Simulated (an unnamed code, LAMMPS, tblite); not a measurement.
Zinc-blende HgSe, lattice constant a

Reference value: 6.085 Å (measured, 293 K, not corrected to a static lattice; as tabulated in Cardona et al. (2009), arXiv:0908.2634).

```csv
level (code),value (Å),difference (%)
Stillinger–Weber CdTeZnSeHgS0.sw (LAMMPS),6.084,-0.02
GFN2-xTB (tblite),7.011,+15.2
LDA (unnamed code),6.063,-0.36
PBE (unnamed code),6.260,+2.88
PBE-D3(BJ) (unnamed code),6.172,+1.43
PBE0 (unnamed code),6.174,+1.46
Hartree–Fock (unnamed code),6.311,+3.71
```

Leaving aside Stillinger–Weber CdTeZnSeHgS0.sw (doubt noted below): The reference is not for a static lattice or low temperature, so close values are not ranked against it. Off by more than 1.25 %, or 1.75 % on the side where a correction would as a rule narrow the miss (bounds picked here): GFN2-xTB (+15.2 %), Hartree–Fock (+3.71 %), PBE (+2.88 %), PBE0 (+1.46 %), PBE-D3(BJ) (+1.43 %).

The reference isn't brought to a static lattice, while the calculations are for one, so the differences are not the levels' errors alone. A static lattice is as a rule a little smaller than the measured one.  Density-functional levels without +SOC have no spin–orbit coupling. Stillinger–Weber CdTeZnSeHgS0.sw: the potential file covers more elements than this solid holds. GFN2-xTB: the cell moved over 20 % in volume from its start. GFN2-xTB: the method was fitted mainly to molecules. GFN2-xTB: the run uses a supercell at the zone centre in place of a k mesh. Hartree–Fock: the cell is over a tenth larger in volume than the measured one, in the same zinc-blende structure. Cutoffs and k meshes differ between the levels. The unnamed code's density-functional and Hartree–Fock values are scalar-relativistic unless marked +SOC, with PAW data made under PBE.

Empirical potentials (Stillinger–Weber CdTeZnSeHgS0.sw) are fitted to chosen data: where that held the value shown, agreement is built in, and what lay outside the fit can be far off.

Differences are worked out from the printed values.

The unnamed code is a program for electronic structure.
